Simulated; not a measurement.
**SiN+ (quintet): correlated methods under varied settings**

What do other methods and options give for SiN+ (quintet) at this geometry, and how long do they take?

Program: an electronic-structure code, Gaussian basis. Level of theory: the settings change from run to run. These are calculated values, not measurements.

15 further runs of the same task are left out: 4 that didn't finish, 11 set aside as unsound or not needed.

### 1 What is computed

The geometry is a PBE0/def2-TZVP stationary point (not a proven minimum) of the parent state, kept for this charge and spin.

2 atoms, charge 1, spin multiplicity 5.

Atoms are counted from 1 here; the program's logs count them from 0.

Bond lengths: Si1–N2 1.889 Å.

### 2 CASCI(8,8)/cc-pVDZ

in.yaml

```yaml
crystal:
  periodic: [false, false, false]
  atoms:
    - {symbol: Si, position_ang: [0.000000, 0.000000, 0.000000]}
    - {symbol: N, position_ang: [0.000000, 0.000000, 1.889128]}
basis:
  gaussian: {orbitals: cc-pVDZ}
total_charge: 1
magnetization: {spin_polarized: false, initial_magnetization: 4}
correlation: {active_space: {window: {electrons: 8, orbitals: 8}, fixed_orbitals: true}}
```

Run with:

```sh
> dft run in.yaml --threads 1 --pin off --events-out ev --progress --plain --max-ram 2393MiB
```

What it wrote:

```text
Functional definition: HF
  name "HF"
  cite "Fock, Z. Phys. 61, 126 (1930) doi:10.1007/BF01340294"
  parent pbe
  exchange = exact_x
  correlation = 0
321 factors; integrals over basis functions are off by at most 7.4e-4 eV
mean field evaluation 1: about -9329.4642 eV, gradient 1.6e1 eV
mean field evaluation 2: about -9329.5225 eV, gradient 1.6e1 eV
mean field evaluation 4: about -9331.0783 eV, gradient 2.2e0 eV
mean field evaluation 8: about -9331.3294 eV, gradient 9.4e-1 eV
mean field evaluation 16: about -9331.3527 eV, gradient 1.9e-6 eV
mean field evaluation 32: about -9323.7470 eV, gradient 2.7e1 eV
mean field -9331.35267944 eV, -342.9208859514 hartree, gradient 1.9e-6 eV, S^2 6.000000; 1 other end points of the search recorded, 0 dependent functions left out
reference -9331.35267944 eV, -342.9208859514 hartree; 12, 8 occupied and 20, 24 virtual orbitals, 321 factors
state -9331.98427702 eV, -342.9440967343 hartree
Total energy: -9331.98427702 eV, -342.9440967343 hartree
```

It took 0.27 s on 1 thread of Arm Neoverse V1, shared host.

From the report: 192 determinants; active occupations 1.99, 1.95, 1.01, 1.00, 1.00, 0.99, 0.03, 0.02.

### 3 CASSCF(6,5)/cc-pVDZ

in.yaml: that of step 2 with these lines changed.

```diff
@@ -9,2 +9,4 @@
 magnetization: {spin_polarized: false, initial_magnetization: 4}
-correlation: {active_space: {window: {electrons: 8, orbitals: 8}, fixed_orbitals: true}}
+correlation: {active_space: {window: {electrons: 6, orbitals: 5}}}
+accuracy: high
+output: {forces: true}
```

The command is unchanged.

What it wrote:

```text
Functional definition: HF
  name "HF"
  cite "Fock, Z. Phys. 61, 126 (1930) doi:10.1007/BF01340294"
  parent pbe
  exchange = exact_x
  correlation = 0
610 factors; integrals over basis functions are off by at most 3.3e-9 eV
mean field evaluation 1: about -9329.4637 eV, gradient 1.6e1 eV
mean field evaluation 2: about -9329.5200 eV, gradient 1.6e1 eV
mean field evaluation 4: about -9331.0814 eV, gradient 2.2e0 eV
mean field evaluation 8: about -9331.3293 eV, gradient 9.2e-1 eV
mean field evaluation 16: about -9331.3527 eV, gradient 1.3e-6 eV
mean field evaluation 32: about -9330.4146 eV, gradient 7.7e0 eV
mean field -9331.35273023 eV, -342.9208878181 hartree, gradient 2.9e-8 eV, S^2 6.000000; 1 other end points of the search recorded, 0 dependent functions left out
reference -9331.35273023 eV, -342.9208878181 hartree; 12, 8 occupied and 20, 24 virtual orbitals, 610 factors
state -9331.35273023 eV, -342.9208878181 hartree
the calculation of the forces begins
Total energy: -9331.35273023 eV, -342.9208878181 hartree
Atom 0 at     0.000000     0.000000     0.000000 Å, force     0.000000     0.000000    -4.181790 eV/Å
Atom 1 at     0.000000     0.000000     1.889128 Å, force    -0.000000    -0.000000     4.181790 eV/Å
Dipole moment:    -0.000000    -0.000000    -0.031953 e Å
```

Wall time 1.4 s (1 thread of Arm Neoverse V1, shared host).

From the report: 5 determinants; active occupations 2.00, 1.00, 1.00, 1.00, 1.00. With so small a space the active step adds no correlation: the energy is the mean field's.

### 4 CASSCF(8,6)/cc-pVDZ

in.yaml: that of step 3 with these lines changed.

```diff
@@ -9,3 +9,3 @@
 magnetization: {spin_polarized: false, initial_magnetization: 4}
-correlation: {active_space: {window: {electrons: 6, orbitals: 5}}}
+correlation: {active_space: {window: {electrons: 8, orbitals: 6}}}
 accuracy: high
```

Launched as before.

What it wrote:

```text
Functional definition: HF
  name "HF"
  cite "Fock, Z. Phys. 61, 126 (1930) doi:10.1007/BF01340294"
  parent pbe
  exchange = exact_x
  correlation = 0
610 factors; integrals over basis functions are off by at most 3.3e-9 eV
mean field evaluation 1: about -9329.4637 eV, gradient 1.6e1 eV
mean field evaluation 2: about -9329.5200 eV, gradient 1.6e1 eV
mean field evaluation 4: about -9331.0814 eV, gradient 2.2e0 eV
mean field evaluation 8: about -9331.3293 eV, gradient 9.2e-1 eV
mean field evaluation 16: about -9331.3527 eV, gradient 1.3e-6 eV
mean field evaluation 32: about -9330.4146 eV, gradient 7.7e0 eV
mean field -9331.35273023 eV, -342.9208878181 hartree, gradient 2.9e-8 eV, S^2 6.000000; 1 other end points of the search recorded, 0 dependent functions left out
reference -9331.35273023 eV, -342.9208878181 hartree; 12, 8 occupied and 20, 24 virtual orbitals, 610 factors
state -9331.36229357 eV, -342.9212392643 hartree
the calculation of the forces begins
Total energy: -9331.36229357 eV, -342.9212392643 hartree
Atom 0 at     0.000000     0.000000     0.000000 Å, force     0.000000     0.000000    -4.165762 eV/Å
Atom 1 at     0.000000     0.000000     1.889128 Å, force    -0.000000    -0.000000     4.165762 eV/Å
Dipole moment:    -0.000000    -0.000000    -0.032606 e Å
```

It took 2.2 s on 1 thread of Arm Neoverse V1, shared host.

From the report: 15 determinants; active occupations 2.00, 2.00, 1.00, 1.00, 1.00, 1.00.

### 5 CASSCF(6,7)/cc-pVDZ

in.yaml: that of step 4 with these lines changed.

```diff
@@ -9,4 +9,5 @@
 magnetization: {spin_polarized: false, initial_magnetization: 4}
-correlation: {active_space: {window: {electrons: 8, orbitals: 6}}}
-accuracy: high
+hamiltonian: {pseudopotentials: {relativity: scalar}}
+correlation: {active_space: {window: {electrons: 6, orbitals: 7}}}
+scf: {lower_state_search: off}
 output: {forces: true}
```

The command is unchanged.

What it wrote:

```text
Functional definition: HF
  name "HF"
  cite "Fock, Z. Phys. 61, 126 (1930) doi:10.1007/BF01340294"
  parent pbe
  exchange = exact_x
  correlation = 0
these checks for a lower state are left out or cut short: stability, starts, cluster_reference, orbital_swaps, neighbouring_geometries, increment
321 factors; integrals over basis functions are off by at most 7.4e-4 eV
mean field evaluation 1: about -9345.0077 eV, gradient 1.6e1 eV
mean field evaluation 2: about -9345.0657 eV, gradient 1.6e1 eV
mean field evaluation 4: about -9346.6214 eV, gradient 2.2e0 eV
mean field evaluation 8: about -9346.8762 eV, gradient 9.0e-1 eV
mean field evaluation 16: about -9346.8954 eV, gradient 1.5e-6 eV
mean field -9346.89544401 eV, -343.4920720141 hartree, gradient 1.5e-6 eV, S^2 6.000000; 0 other end points of the search recorded, 0 dependent functions left out
reference -9346.89544401 eV, -343.4920720141 hartree; 12, 8 occupied and 20, 24 virtual orbitals, 321 factors
state -9347.79910530 eV, -343.5252809539 hartree
the calculation of the forces begins
Total energy: -9347.79910530 eV, -343.5252809539 hartree
Relativity: scalar
Atom 0 at     0.000000     0.000000     0.000000 Å, force     0.000000    -0.000000    -3.408700 eV/Å
Atom 1 at     0.000000     0.000000     1.889128 Å, force    -0.000000     0.000000     3.408700 eV/Å
Dipole moment:     0.000000    -0.000000    -0.187826 e Å
Checks for a lower state left out: stability, starts, cluster_reference, orbital_swaps, neighbouring_geometries, increment
```

Run time: 0.33 s. Hardware: 1 thread of Arm Neoverse V1, shared host.

From the report: 147 determinants; active occupations 1.93, 1.00, 1.00, 1.00, 0.99, 0.04, 0.03.

### 6 CASSCF(4,5)/def2-mTZVP

in.yaml

```yaml
crystal:
  periodic: [false, false, false]
  atoms:
    - {symbol: Si, position_ang: [0.000000, 0.000000, 0.000000]}
    - {symbol: N, position_ang: [0.000000, 0.000000, 1.889128]}
basis:
  gaussian: {orbitals: def2-mTZVP, point_charges: [{charge: 1.00, position_ang: [3.008, -0.112, -0.837]}]}
total_charge: 1
magnetization: {spin_polarized: false, initial_magnetization: 4}
correlation: {active_space: {window: {electrons: 4, orbitals: 5}, states: [{multiplicity: 5, weights: [0.5, 0.5, 0.5, 1]}], root: 2}}
output: {forces: true}
```

Launched as before.

What it wrote:

```text
Functional definition: HF
  name "HF"
  cite "Fock, Z. Phys. 61, 126 (1930) doi:10.1007/BF01340294"
  parent pbe
  exchange = exact_x
  correlation = 0
581 factors; integrals over basis functions are off by at most 1.6e-7 eV
mean field evaluation 1: about -9325.9908 eV, gradient 1.7e1 eV
mean field evaluation 2: about -9325.9928 eV, gradient 1.7e1 eV
mean field evaluation 4: about -9327.7026 eV, gradient 2.7e0 eV
mean field evaluation 8: about -9328.0919 eV, gradient 3.2e-1 eV
mean field evaluation 16: about -9327.7995 eV, gradient 1.8e0 eV
mean field evaluation 32: about -9328.0356 eV, gradient 2.8e0 eV
mean field -9328.09514784 eV, -342.8011738732 hartree, gradient 1.9e-6 eV, S^2 6.000000; 6 other end points of the search recorded, 0 dependent functions left out
reference -9328.09514784 eV, -342.8011738732 hartree; 12, 8 occupied and 29, 33 virtual orbitals, 581 factors
state -9326.61071341 eV, -342.7466219141 hartree
state -9326.09023135 eV, -342.7274945513 hartree
state -9321.62878030 eV, -342.5635392493 hartree
state -9320.33481544 eV, -342.5159869176 hartree
the calculation of the forces begins
Total energy: -9321.62878030 eV, -342.5635392493 hartree
Atom 0 at     0.000000     0.000000     0.000000 Å, force    -0.738332     0.027491    -5.836848 eV/Å
Atom 1 at     0.000000     0.000000     1.889128 Å, force     0.019595    -0.000730     6.024536 eV/Å
Dipole moment:    -0.222706     0.008292     0.384331 e Å
```

Run time: 1.1 s. Hardware: 1 thread of Arm Neoverse V1, shared host.

From the report: 5 determinants; active occupations (of the averaged states) 1.00, 0.80, 0.80, 0.80, 0.60.

### 7 MP2 on UHF/cc-pVDZ

in.yaml

```yaml
crystal:
  periodic: [false, false, false]
  atoms:
    - {symbol: Si, position_ang: [0.000000, 0.000000, 0.000000]}
    - {symbol: N, position_ang: [0.000000, 0.000000, 1.889128]}
basis:
  gaussian: {orbitals: cc-pVDZ, point_charges: [{charge: 0.50, position_ang: [4.510, 0.854, 0.754]}]}
total_charge: 1
magnetization: {spin_polarized: true, initial_magnetization: 4}
correlation: {method: mp2, electrons: all}
accuracy: high
scf: {lower_state_search: off}
```

Same command.

What it wrote:

```text
Functional definition: HF
  name "HF"
  cite "Fock, Z. Phys. 61, 126 (1930) doi:10.1007/BF01340294"
  parent pbe
  exchange = exact_x
  correlation = 0
these checks for a lower state are left out or cut short: stability, starts, cluster_reference, orbital_swaps, neighbouring_geometries, increment
610 factors; integrals over basis functions are off by at most 3.3e-9 eV
mean field evaluation 1: about -9328.1807 eV, gradient 1.5e1 eV
mean field evaluation 2: about -9328.2693 eV, gradient 1.5e1 eV
mean field evaluation 4: about -9330.0112 eV, gradient 1.9e0 eV
mean field evaluation 8: about -9330.1204 eV, gradient 3.0e-1 eV
mean field evaluation 16: about -9330.1278 eV, gradient 1.8e-3 eV
mean field -9330.12784710 eV, -342.8758741931 hartree, gradient 2.0e-8 eV, S^2 6.029038; 0 other end points of the search recorded, 0 dependent functions left out
reference -9330.12784710 eV, -342.8758741931 hartree; 12, 8 occupied and 20, 24 virtual orbitals, 610 factors
second order -3.47511409 eV of doubles, -0.00000000 eV of singles
Total energy: -9333.60296119 eV, -343.0035822803 hartree
Checks for a lower state left out: stability, starts, cluster_reference, orbital_swaps, neighbouring_geometries, increment
```

It took 0.36 s on 1 thread of Arm Neoverse V1, shared host.

From the report: ⟨S²⟩ of the determinant 6.029 (pure quintet: 6.00).

### 8 HF/cc-pVDZ

in.yaml

```yaml
crystal:
  periodic: [false, false, false]
  atoms:
    - {symbol: Si, position_ang: [0.000000, 0.000000, 0.000000]}
    - {symbol: N, position_ang: [0.000000, 0.000000, 1.889128]}
basis:
  gaussian: {orbitals: cc-pVDZ}
total_charge: 1
magnetization: {spin_polarized: true, initial_magnetization: 4}
hamiltonian: {xc: hf}
scf: {lower_state_search: off}
output: {forces: true, orbitals: {seedname: orbitals}}
```

Same command.

What it wrote:

```text
Functional definition: HF
  name "HF"
  cite "Fock, Z. Phys. 61, 126 (1930) doi:10.1007/BF01340294"
  parent pbe
  exchange = exact_x
  correlation = 0
these checks for a lower state are left out or cut short: stability, starts, cluster_reference, orbital_swaps, neighbouring_geometries, increment
321 factors; integrals over basis functions are off by at most 7.4e-4 eV
mean field evaluation 1: about -9329.6582 eV, gradient 1.5e1 eV
mean field evaluation 2: about -9329.7487 eV, gradient 1.5e1 eV
mean field evaluation 4: about -9331.4920 eV, gradient 1.9e0 eV
mean field evaluation 8: about -9331.6008 eV, gradient 3.0e-1 eV
mean field evaluation 16: about -9331.6084 eV, gradient 2.6e-6 eV
mean field -9331.60835491 eV, -342.9302818517 hartree, gradient 2.6e-6 eV, S^2 6.029680; 0 other end points of the search recorded, 0 dependent functions left out
the calculation of the forces begins
reference -9331.60835491 eV, -342.9302818517 hartree; 12, 8 occupied and 20, 24 virtual orbitals, 321 factors
Total energy: -9331.60835491 eV, -342.9302818517 hartree
Atom 0 at     0.000000     0.000000     0.000000 Å, force     0.000000     0.000000    -3.918704 eV/Å
Atom 1 at     0.000000     0.000000     1.889128 Å, force     0.000000     0.000000     3.918704 eV/Å
Dipole moment:     0.000000     0.000000    -0.131255 e Å
Checks for a lower state left out: stability, starts, cluster_reference, orbital_swaps, neighbouring_geometries, increment
```

Run time: 0.21 s. Hardware: 1 thread of Arm Neoverse V1, shared host.

From the report: ⟨S²⟩ of the determinant 6.030 (pure quintet: 6.00).

### 9 MRCISD+Q(6,6)/cc-pVDZ

in.yaml

```yaml
crystal:
  periodic: [false, false, false]
  atoms:
    - {symbol: Si, position_ang: [0.000000, 0.000000, 0.000000]}
    - {symbol: N, position_ang: [0.000000, 0.000000, 1.889128]}
basis:
  gaussian: {orbitals: cc-pVDZ}
total_charge: 1
magnetization: {spin_polarized: false, initial_magnetization: 4}
correlation: {method: fic_mrcisd_q, electrons: outside_noble_gas, active_space: {window: {electrons: 6, orbitals: 6}}}
```

Same command.

What it wrote:

```text
Functional definition: HF
  name "HF"
  cite "Fock, Z. Phys. 61, 126 (1930) doi:10.1007/BF01340294"
  parent pbe
  exchange = exact_x
  correlation = 0
321 factors; integrals over basis functions are off by at most 7.4e-4 eV
mean field evaluation 1: about -9329.4642 eV, gradient 1.6e1 eV
mean field evaluation 2: about -9329.5225 eV, gradient 1.6e1 eV
mean field evaluation 4: about -9331.0783 eV, gradient 2.2e0 eV
mean field evaluation 8: about -9331.3294 eV, gradient 9.4e-1 eV
mean field evaluation 16: about -9331.3527 eV, gradient 1.9e-6 eV
mean field evaluation 32: about -9323.7470 eV, gradient 2.7e1 eV
mean field -9331.35267944 eV, -342.9208859514 hartree, gradient 1.9e-6 eV, S^2 6.000000; 1 other end points of the search recorded, 0 dependent functions left out
reference -9331.35267944 eV, -342.9208859514 hartree; 12, 8 occupied and 20, 24 virtual orbitals, 321 factors
state -9331.86419969 eV, -342.9396839738 hartree
contracted CI cycle   1: correlation 0.00000000 eV, 0.0000000000 hartree, residual 1.62e1 eV
contracted CI cycle   2: correlation -3.66238278 eV, -0.1345900849 hartree, residual 2.42e0 eV
contracted CI cycle   3: correlation -3.78516857 eV, -0.1391023791 hartree, residual 8.54e-1 eV
contracted CI cycle   4: correlation -3.80111715 eV, -0.1396884789 hartree, residual 2.90e-1 eV
contracted CI cycle   5: correlation -3.80295967 eV, -0.1397561902 hartree, residual 9.96e-2 eV
contracted CI cycle   6: correlation -3.80315409 eV, -0.1397633348 hartree, residual 2.73e-2 eV
contracted CI cycle   7: correlation -3.80316920 eV, -0.1397638902 hartree, residual 8.67e-3 eV
contracted CI cycle   8: correlation -3.80317058 eV, -0.1397639408 hartree, residual 2.38e-3 eV
contracted CI cycle   9: correlation -3.80317069 eV, -0.1397639449 hartree, residual 7.98e-4 eV
state -9331.86419969 eV, -342.9396839738 hartree; corrected -9335.96422456 eV, -343.0903571087 hartree
Total energy: -9335.96422456 eV, -343.0903571087 hartree
```

Run time: 1.5 s. Hardware: 1 thread of Arm Neoverse V1, shared host.

From the report: 18 determinants; active occupations 1.96, 1.00, 1.00, 1.00, 1.00, 0.04.

### 10 CCSD on ROHF/def2-mTZVP

in.yaml

```yaml
crystal:
  periodic: [false, false, false]
  atoms:
    - {symbol: Si, position_ang: [0.000000, 0.000000, 0.000000]}
    - {symbol: N, position_ang: [0.000000, 0.000000, 1.889128]}
basis:
  gaussian: {orbitals: def2-mTZVP}
total_charge: 1
magnetization: {spin_polarized: false, initial_magnetization: 4}
correlation: {method: ccsd, electrons: valence}
scf: {lower_state_search: full}
```

The command is unchanged.

What it wrote:

```text
Functional definition: HF
  name "HF"
  cite "Fock, Z. Phys. 61, 126 (1930) doi:10.1007/BF01340294"
  parent pbe
  exchange = exact_x
  correlation = 0
334 factors; integrals over basis functions are off by at most 1.4e-3 eV
mean field evaluation 1: about -9329.6436 eV, gradient 1.9e1 eV
mean field evaluation 2: about -9329.6463 eV, gradient 1.9e1 eV
mean field evaluation 4: about -9331.4366 eV, gradient 2.7e0 eV
mean field evaluation 8: about -9331.7543 eV, gradient 4.6e-1 eV
mean field evaluation 16: about -9331.7570 eV, gradient 3.4e-6 eV
mean field evaluation 32: about -9331.7570 eV, gradient 1.8e-6 eV
mean field evaluation 64: about -9292.6542 eV, gradient 6.4e1 eV
mean field evaluation 96: about -9307.5347 eV, gradient 5.2e1 eV
mean field evaluation 128: about -9331.7562 eV, gradient 1.4e-1 eV
mean field evaluation 160: about -9331.7570 eV, gradient 2.9e-2 eV
mean field evaluation 192: about -9327.6991 eV, gradient 1.2e-3 eV
mean field evaluation 224: about -9323.1925 eV, gradient 1.4e-3 eV
mean field evaluation 256: about -9327.6991 eV, gradient 1.3e-3 eV
mean field evaluation 288: about -9326.9074 eV, gradient 5.8e0 eV
mean field evaluation 320: about -9327.1927 eV, gradient 5.3e-2 eV
mean field -9331.75698142 eV, -342.9357437750 hartree, gradient 3.4e-6 eV, S^2 6.000000; 6 other end points of the search recorded, 0 dependent functions left out
mean field evaluation 352: about -9331.9327 eV, gradient 1.8e0 eV
6 core orbitals not correlated: weight in the atoms' cores, before any rotation towards them, 1.000 or more for the frozen orbitals, at most 0.000 for the correlated occupied ones
reference -9331.75698142 eV, -342.9357437750 hartree; 6, 2 occupied and 29, 33 virtual orbitals, 334 factors
second order -3.44891376 eV of doubles, -0.13717776 eV of singles
cycle   1  -4.20098376 eV  change   -6.1e-1 eV  update   7.5e-2
cycle   2  -4.48124269 eV  change   -2.8e-1 eV  update   3.6e-2
cycle   3  -4.52076710 eV  change   -4.0e-2 eV  update   2.1e-2
cycle   4  -4.53563677 eV  change   -1.5e-2 eV  update   1.3e-2
cycle   5  -4.54722511 eV  change   -1.2e-2 eV  update   5.3e-3
cycle   6  -4.54575370 eV  change    1.5e-3 eV  update   1.1e-3
cycle   7  -4.54703893 eV  change   -1.3e-3 eV  update   4.6e-4
cycle   8  -4.54685694 eV  change    1.8e-4 eV  update   2.3e-4
cycle   9  -4.54678333 eV  change    7.4e-5 eV  update   7.8e-5
cycle  10  -4.54686635 eV  change   -8.3e-5 eV  update   2.3e-5
cycle  11  -4.54686321 eV  change    3.1e-6 eV  update   7.4e-6
Total energy: -9336.30384463 eV, -343.1028379161 hartree
```

Wall time 1.2 s (1 thread of Arm Neoverse V1, shared host).

From the report: correlation -4.5469 eV; T1 0.049; largest double amplitude 0.08.

### 11 All runs side by side

Where basis and cores are those of an earlier UCCSDT(Q)/cc-pVDZ run (-9335.9572 eV), and the state is the same kind, the miss against it is given.

```
                                                                       level         correlated  functions  energy (eV)  from UCCSDT(Q) (meV)    time
                                                          CASCI(8,8)/cc-pVDZ                            32   -9331.9843                3972.9  0.27 s
                                                         CASSCF(6,5)/cc-pVDZ                            32   -9331.3527                4604.5   1.4 s
                                                         CASSCF(8,6)/cc-pVDZ                            32   -9331.3623                4594.9   2.2 s
                                        CASSCF(6,7)/cc-pVDZ (relativity set)                            32   -9347.7991                        0.33 s
CASSCF(4,5)/def2-mTZVP (excited root 2 of an average, beside a point charge)                            41   -9321.6288                         1.1 s
                                  MP2 on UHF/cc-pVDZ (beside a point charge)                all         32   -9333.6030                        0.36 s
                                                                  HF/cc-pVDZ                            32   -9331.6084                4348.8  0.21 s
                                                       MRCISD+Q(6,6)/cc-pVDZ  outside noble gas         32   -9335.9642                  -7.0   1.5 s
                                                     CCSD on ROHF/def2-mTZVP            valence         41   -9336.3038                         1.2 s
```

### 12 What came out

```
quantity                       value
    runs                           9
quickest          HF/cc-pVDZ, 0.21 s
 slowest  CASSCF(8,6)/cc-pVDZ, 2.2 s
```

**Reading.** Total energies in different bases, with other cores or another treatment of relativity can't be set against each other. CASSCF(8,6)/cc-pVDZ took 11 times as long as HF/cc-pVDZ; the jobs differ in more than the method. Hartree-Fock, CASSCF and CASCI lack dynamic correlation by design.
